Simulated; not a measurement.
**B₂ (singlet): one geometry, many settings at distance B1–B2 = 5.481 Å**

Aim: run B₂ (singlet) at one geometry under a spread of methods and options, and see what each costs and gives.

Program: an electronic-structure code, Gaussian basis. Level of theory: the settings change from run to run. These are calculated values, not measurements.

29 further runs of the same task are left out: 6 for a known fault of the program, 19 that didn't finish, 4 set aside as unsound or not needed.

### 1 The system

The geometry derives from a PBE0/def2-TZVP stationary point (not a proven minimum). One bond is set to the value named and the two fragments are kept rigid.

2 atoms, charge 0, spin multiplicity 1.

Atoms are counted from 1 here; the program's logs count them from 0.

No contacts short enough for the rule that draws bonds.

### 2 CCSD on UHF/cc-pVDZ

in.yaml

```yaml
crystal:
  periodic: [false, false, false]
  atoms:
    - {symbol: B, position_ang: [0.000000, 0.000000, 0.000000]}
    - {symbol: B, position_ang: [0.000000, 0.000000, 5.481000]}
basis:
  gaussian: {orbitals: cc-pVDZ}
magnetization: {spin_polarized: true, initial_magnetization: 0}
correlation: {method: ccsd, electrons: all}
```

The run is started by

```console
> dft run in.yaml --threads 1 --pin off --events-out ev --progress --plain --max-ram 2393MiB
```

Standard output (excerpt; [...] marks lines left out):

```text
Functional definition: HF
  name "HF"
  cite "Fock, Z. Phys. 61, 126 (1930) doi:10.1007/BF01340294"
  parent pbe
[...]
266 factors; integrals over basis functions are off by at most 4.4e-4 eV
[...]
mean field -1334.99349760 eV, -49.0601061456 hartree, gradient 1.5e-10 eV, S^2 1.014914; 26 other end points of the search recorded, 0 dependent functions left out
determinant -1334.99349760 eV, -49.0601061456 hartree, with singles and doubles -1338.23012813 eV, -49.1790501238 hartree
determinant -1334.98791420 eV, -49.0599009595 hartree, with singles and doubles -1338.22442097 eV, -49.1788403896 hartree
determinant -1334.98592756 eV, -49.0598279517 hartree, with singles and doubles -1338.22263131 eV, -49.1787746209 hartree
determinant -1334.98191740 eV, -49.0596805810 hartree, with singles and doubles -1338.22006732 eV, -49.1786803958 hartree
determinant -1331.25520247 eV, -48.9227263335 hartree, with singles and doubles -1336.61615187 eV, -49.1197375902 hartree
determinant -1331.21907893 eV, -48.9213988178 hartree, with singles and doubles -1336.59142567 eV, -49.1188289191 hartree
determinant -1331.05132633 eV, -48.9152340237 hartree, with singles and doubles -1336.59846432 eV, -49.1190875848 hartree
determinant -1331.01279423 eV, -48.9138179949 hartree, with singles and doubles -1336.57354017 eV, -49.1181716393 hartree
determinant -1334.99349760 eV, -49.0601061456 hartree, with singles and doubles -1338.23096681 eV, -49.1790809447 hartree
determinant -1334.98791420 eV, -49.0599009595 hartree, with singles and doubles -1338.22559374 eV, -49.1788834879 hartree
determinant -1334.98592756 eV, -49.0598279517 hartree, with singles and doubles -1338.22382122 eV, -49.1788183493 hartree
determinant -1334.98191740 eV, -49.0596805810 hartree, with singles and doubles -1338.22096285 eV, -49.1787133060 hartree
determinant -1330.77086397 eV, -48.9049272220 hartree, with singles and doubles -1336.90044947 eV, -49.1301853345 hartree
reference -1334.99349760 eV, -49.0601061456 hartree; 5, 5 occupied and 23, 23 virtual orbitals, 266 factors
second order -2.04433083 eV of doubles, -0.00000000 eV of singles
cycle   1  -3.23747022 eV  change   -1.0e-6 eV  update   4.1e-6
Total energy: -1338.23096782 eV, -49.1790809820 hartree
```

It took 2.8 s on 1 thread of AMD EPYC 7B13, shared host.

From the report: ⟨S²⟩ of the determinant 1.015 (pure singlet: 0.00); correlation -3.2375 eV; T1 0.009; largest double amplitude 0.13. The determinant is far from a pure spin state, so its energy mixes those of several spin states (harmless only where they are near-degenerate, as at dissociation).

### 3 NEVPT2(6,4)/cc-pVDZ

in.yaml

```yaml
crystal:
  periodic: [false, false, false]
  atoms:
    - {symbol: B, position_ang: [0.000000, 0.000000, 0.000000]}
    - {symbol: B, position_ang: [0.000000, 0.000000, 5.481000]}
basis:
  gaussian: {orbitals: cc-pVDZ}
correlation: {method: sc_nevpt2, electrons: outside_noble_gas, active_space: {window: {electrons: 6, orbitals: 4}, states: [{multiplicity: 1, weights: [1, 1]}, {multiplicity: 3, weights: [1]}]}}
scf: {lower_state_search: light}
```

Launched as before.

Standard output (excerpt; [...] marks lines left out):

```text
Functional definition: HF
  name "HF"
  cite "Fock, Z. Phys. 61, 126 (1930) doi:10.1007/BF01340294"
  parent pbe
[...]
456 factors; integrals over basis functions are off by at most 2.0e-8 eV
[...]
mean field -1330.77080133 eV, -48.9049249199 hartree, gradient 1.2e-6 eV, S^2 0.000000; 18 other end points of the search recorded, 0 dependent functions left out; unrestricted orbitals would lower it
reference -1330.77080133 eV, -48.9049249199 hartree; 5, 5 occupied and 23, 23 virtual orbitals, 456 factors
state -1334.80471206 eV, -49.0531684052 hartree
state -1328.26724938 eV, -48.8129210829 hartree
state -1334.80471206 eV, -49.0531684052 hartree; corrected -1336.59945542 eV, -49.1191240071 hartree
state -1328.26724938 eV, -48.8129210829 hartree; corrected -1329.93219915 eV, -48.8741068582 hartree
state -1334.80237311 eV, -49.0530824504 hartree
state -1334.80237311 eV, -49.0530824504 hartree; corrected -1336.59714974 eV, -49.1190392749 hartree
Total energy: -1334.37626810 eV, -49.0374233801 hartree
```

It took 0.88 s on 1 thread of AMD EPYC 7B13, shared host.

From the report: 8 determinants; active occupations (of the averaged states) 1.84, 1.83, 1.18, 1.15.

### 4 CASSCF(4,6)/STO-3G

in.yaml

```yaml
crystal:
  periodic: [false, false, false]
  atoms:
    - {symbol: B, position_ang: [0.000000, 0.000000, 0.000000]}
    - {symbol: B, position_ang: [0.000000, 0.000000, 5.481000]}
basis:
  gaussian: {orbitals: STO-3G, point_charges: [{charge: 1.00, position_ang: [4.936, 0.949, 0.167]}]}
correlation: {active_space: {window: {electrons: 4, orbitals: 6}}}
output: {forces: true}
```

The command is unchanged.

Standard output (excerpt; [...] marks lines left out):

```text
Functional definition: HF
  name "HF"
  cite "Fock, Z. Phys. 61, 126 (1930) doi:10.1007/BF01340294"
  parent pbe
[...]
116 factors; integrals over basis functions are off by at most 1.7e-6 eV
[...]
mean field -1307.68573260 eV, -48.0565642918 hartree, gradient 1.9e-6 eV, S^2 0.000000; 16 other end points of the search recorded, 0 dependent functions left out
reference -1307.68573260 eV, -48.0565642918 hartree; 5, 5 occupied and 5, 5 virtual orbitals, 116 factors
state -1315.41869079 eV, -48.3407452638 hartree
[...]
Total energy: -1315.41869079 eV, -48.3407452638 hartree
Atom 0 at     0.000000     0.000000     0.000000 Å, force     0.034320     0.006598     0.001804 eV/Å
Atom 1 at     0.000000     0.000000     5.481000 Å, force     0.003658     0.000703    -0.004581 eV/Å
Dipole moment:    -0.048226    -0.009272     0.010961 e Å
```

Run time: 0.51 s. Hardware: 1 thread of AMD EPYC 7B13, shared host.

From the report: 225 determinants; active occupations 1.88, 1.00, 1.00, 0.06, 0.06, 0.00.

### 5 NEVPT4(SD)(2,8)/cc-pVDZ

in.yaml

```yaml
crystal:
  periodic: [false, false, false]
  atoms:
    - {symbol: B, position_ang: [0.000000, 0.000000, 0.000000]}
    - {symbol: B, position_ang: [0.000000, 0.000000, 5.481000]}
basis:
  gaussian: {orbitals: cc-pVDZ}
correlation: {method: fic_nevpt4_sd, electrons: outside_noble_gas, active_space: {window: {electrons: 2, orbitals: 8}, states: [{multiplicity: 1, weights: [1, 1, 1, 0.5]}, {multiplicity: 3, weights: [1]}], root: 2}}
```

The command is unchanged.

Standard output (excerpt; [...] marks lines left out):

```text
Functional definition: HF
  name "HF"
  cite "Fock, Z. Phys. 61, 126 (1930) doi:10.1007/BF01340294"
  parent pbe
[...]
456 factors; integrals over basis functions are off by at most 2.0e-8 eV
[...]
mean field -1330.77080133 eV, -48.9049249199 hartree, gradient 1.2e-6 eV, S^2 0.000000; 18 other end points of the search recorded, 0 dependent functions left out; unrestricted orbitals would lower it
reference -1330.77080133 eV, -48.9049249199 hartree; 5, 5 occupied and 23, 23 virtual orbitals, 456 factors
state -1334.81230645 eV, -49.0534474937 hartree
state -1334.81191552 eV, -49.0534331275 hartree
state -1334.80536800 eV, -49.0531925105 hartree
state -1334.80503994 eV, -49.0531804543 hartree
state -1334.81230645 eV, -49.0534474937 hartree; corrected -1337.91622823 eV, -49.1675145152 hartree
state -1334.81191552 eV, -49.0534331275 hartree; corrected -1337.91556704 eV, -49.1674902170 hartree
state -1334.80536800 eV, -49.0531925105 hartree; corrected -1337.90954721 eV, -49.1672689923 hartree
[...]
state -1334.81362307 eV, -49.0534958785 hartree
state -1334.81362307 eV, -49.0534958785 hartree; corrected -1337.99240487 eV, -49.1703139551 hartree
state -1334.81248668 eV, -49.0534541170 hartree; corrected -1337.99199854 eV, -49.1702990230 hartree
state -1334.80520140 eV, -49.0531863880 hartree; corrected -1337.98509886 eV, -49.1700454643 hartree
state -1334.80462579 eV, -49.0531652348 hartree; corrected -1337.98448633 eV, -49.1700229542 hartree
state -1334.79636211 eV, -49.0528615500 hartree; corrected -1337.97807665 eV, -49.1697874027 hartree
state -1334.81362307 eV, -49.0534958785 hartree; corrected -1337.99240487 eV, -49.1703139551 hartree
the orbitals are reached from a further start. From the first start the search ends at -1334.81013990 eV, -49.0533678746 hartree
WARN: 4 active orbitals are nearly empty or full. The corrections depend on them more than the energy does, and are more stable in an active space without them
WARN: the results are in doubt because another end's mean lies 0.003 eV lower, and its corrected mean 0.073 eV higher
Total energy: -1337.98448633 eV, -49.1700229542 hartree
In doubt: another end's mean lies 0.003 eV lower, and its corrected mean 0.073 eV higher
```

It took 18 s on 1 thread of AMD EPYC 7B13, shared host.

From the report: 16 determinants; active occupations (of the averaged states) 0.52, 0.51, 0.50, 0.47, 0.00, 0.00, 0.00, 0.00. The program marks this result as in doubt; its last lines say why.

### 6 CCSDT(Q)/STO-3G

in.yaml

```yaml
crystal:
  periodic: [false, false, false]
  atoms:
    - {symbol: B, position_ang: [0.000000, 0.000000, 0.000000]}
    - {symbol: B, position_ang: [0.000000, 0.000000, 5.481000]}
basis:
  gaussian: {orbitals: STO-3G}
magnetization: {spin_polarized: true, initial_magnetization: 0}
hamiltonian: {xc: {name: r2SCAN}}
correlation: {method: ccsdt_q, electrons: all}
```

Launched as before.

Standard output (excerpt; [...] marks lines left out):

```text
Functional definition: r2SCAN
  name "r2SCAN"
  cite "Furness, Kaplan, Ning, Perdew & Sun, J. Phys. Chem. Lett. 11, 8208 (2020) doi:10.1021/acs.jpclett.0c02405"
  cite "Furness, Kaplan, Ning, Perdew & Sun, J. Phys. Chem. Lett. 11, 9248 (2020) doi:10.1021/acs.jpclett.0c03077"
  parent r2scan
[...]
127 factors; integrals over basis functions are off by at most 2.1e-8 eV
[...]
mean field -1319.83736237 eV, -48.5031284492 hartree, gradient 2.6e-10 eV, S^2 1.000001; 43 other end points of the search recorded, 0 dependent functions left out
reference -1314.25604397 eV, -48.2980187813 hartree; 5, 5 occupied and 5, 5 virtual orbitals, 127 factors
second order -1.03935182 eV of doubles, -0.00009782 eV of singles
cycle   1  -1.59423018 eV  change   -5.5e-1 eV  update   9.1e-2
[...]
cycle  45  -2.19209102 eV  change   -2.8e-8 eV  update   9.4e-7
perturbative correction -0.00009823 eV, -0.0000036100 hartree
Total energy: -1316.44823323 eV, -48.3785802504 hartree
```

Run time: 51 s. Hardware: 1 thread of AMD EPYC 7B13, shared host.

From the report: ⟨S²⟩ of the determinant 1.000 (pure singlet: 0.00); correlation -2.1922 eV; T1 0.001; largest double amplitude 0.18. The determinant is far from a pure spin state, so its energy mixes those of several spin states (harmless only where they are near-degenerate, as at dissociation). The orbitals are Kohn-Sham ones, so correlation energy and T1 don't compare with those on Hartree-Fock orbitals.

### 7 All runs side by side

 † marks a result that the program doubts.

| level | correlated | functions | energy (eV) | time |
| --- | --- | --- | --- | --- |
| CCSD on UHF/cc-pVDZ | all | 28 | -1338.2310 | 2.8 s |
| NEVPT2(6,4)/cc-pVDZ (mean of several states) | outside noble gas | 28 | -1334.3763 | 0.88 s |
| CASSCF(4,6)/STO-3G (beside a point charge) |  | 10 | -1315.4187 | 0.51 s |
| NEVPT4(SD)(2,8)/cc-pVDZ (excited root 2 of an average) † | outside noble gas | 28 | -1337.9845 | 18 s |
| CCSDT(Q)/STO-3G (on r2SCAN orbitals) | all | 10 | -1316.4482 | 51 s |

### 8 Results

```
quantity                                               value
    runs                                                   5
quickest  CASSCF(4,6)/STO-3G (beside a point charge), 0.51 s
 slowest          CCSDT(Q)/STO-3G (on r2SCAN orbitals), 51 s
```

Total energies in different bases, with other cores or another treatment of relativity can't be set against each other. CCSDT(Q)/STO-3G (on r2SCAN orbitals) took 100 times as long as CASSCF(4,6)/STO-3G (beside a point charge); the jobs differ in more than the method.
